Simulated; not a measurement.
In the unnamed program at the PBEsol level (PAW), Mg in the hcp (Mg type) structure (P6_3/mmc) relaxes to a = 3.189 Å, c = 5.108 Å. Mg has 12 nearest neighbours from 3.15 Å (anticuboctahedral).

Electronic character: metallic (no gap).

An equation-of-state fit gives a bulk modulus of 37.2 GPa. The relaxed-ion elastic constants in GPa are C11 = 63.4, C12 = 26.2, C13 = 21.6, C33 = 72.1, C44 = 19.4. The elastic constants imply a Debye temperature near 392 K. The phonon dispersion is stable (no imaginary branch). The highest mode at Γ lies at 257 cm⁻¹.

Measured, for comparison: V (Å³/atom) 22.65 [static lattice; 0 K; as given in K. Lejaeghere, V. Van Speybroeck, G. Van Oost et al., Critical reviews in solid state and materials sciences (2013), arXiv:1204.2733] against 22.49; B₀ (GPa) 38.6 [static lattice; 0 K; as given in K. Lejaeghere, V. Van Speybroeck, G. Van Oost et al., Critical reviews in solid state and materials sciences (2013), arXiv:1204.2733] against 37.2; C11 (GPa) 63.5 [0 K or low temperature; 0 K; as given in arXiv:2305.03577] against 63.4. The calculation is for a static lattice.

The PBEsol relaxation kept the symmetry of its start. As this level gives no gap, shear constants depend on the k-mesh and smearing (Fermi–Dirac, 0.1 eV here). As this level gives no gap, phonon frequencies hold no LO–TO term and depend on the k-mesh and smearing (Fermi–Dirac, 0.1 eV here). Axis ratios of metals converge slowly with the k-mesh, so a and c are less sure than the volume. On the denser mesh and wider smearing of the elastic run this cell carries a stress of 0.5 GPa.

Potentials: the earlier of the program's two PAW sets. The files were generated under PBE; for other functionals the program regenerates the frozen cores, and for LDA and PBEsol the local potential too.
